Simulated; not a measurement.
Hf: computed property card

Hf:
```
Hf
1.0
    3.12077     0.00000     0.00000
   -1.56038     2.70267     0.00000
    0.00000     0.00000     4.93879
Hf
2
Cartesian
  0.00000   1.80178   1.23470
  1.56038   0.90089   3.70409
```

Space group P6_3/mmc (No. 194), hcp (Mg type); conventional cell a = b = 3.121 Å, c = 4.939 Å, α = β = 90.00°, γ = 120.00°.

Method: LDA in a plane-wave PAW code. Structure relaxed to zero pressure with the same functional. Other levels are named where they apply.

**Cell and energy**

```yaml
volume_per_atom: 20.83 Å³
density: 14.23 g/cm³
```

**Electronic structure**

```yaml
electronic_character: metallic (no gap)
Density of states at the Fermi level: 0.71 states/eV per atom (mean over ±0.08 eV)
```

**Mechanics**

```yaml
Bulk modulus (Birch–Murnaghan fit): 1200 kbar
Pressure derivative B′: 3.4
Elastic constants (relaxed ions, GPa): C11 = 185, C12 = 85.9, C13 = 81.2, C33 = 217, C44 = 44.3
mechanical_stability: stable (all eigenvalues of C positive)
hill_bulk_and_shear_moduli: 120 and 49.8 GPa
Young's modulus: 131 GPa
Poisson's ratio: 0.32
debye_temperature_from_the_elastic_constants: 227 K
```

**Phonons**

```yaml
highest_zone_centre_frequency: 3.53 THz
zone_centre_stability: no imaginary mode at Γ
```

Measured values beside these (the calculation is for a static lattice, so differences also hold thermal and zero-point effects unless the basis says static lattice):

```tsv
quantity	measured	LDA	basis and source
V (Å³/atom)	22.30	20.83	static lattice; 0 K; as given in K. Lejaeghere, V. Van Speybroeck, G. Van Oost et al., Critical reviews in solid state and materials sciences (2013), arXiv:1204.2733
B₀ (GPa)	110	120	static lattice; 0 K; zero-point energy and finite temperature contributions removed; as given in Vázquez-Parga, Fernández-Martínez, Viñes, J. Chem. Theory Comput. (2023), doi:10.1021/acs.jctc.3c00612
```

Symmetry was held in the LDA relaxation. The run is not spin-polarised. As this level gives no gap, shear constants depend on the k-mesh and smearing (Fermi–Dirac, 0.1 eV here). As this level gives no gap, phonon frequencies hold no LO–TO term and depend on the k-mesh and smearing (Fermi–Dirac, 0.1 eV here). Axis ratios of metals converge slowly with the k-mesh, so a and c are less sure than the volume. On the denser mesh and wider smearing of the elastic run this cell carries a stress of 0.3 GPa. Scalar-relativistic: spin–orbit coupling is off unless named, which matters more the heavier the elements.

Potentials: the earlier of the program's two PAW sets. The files were generated under PBE; for other functionals the program regenerates the frozen cores, and for LDA and PBEsol the local potential too.
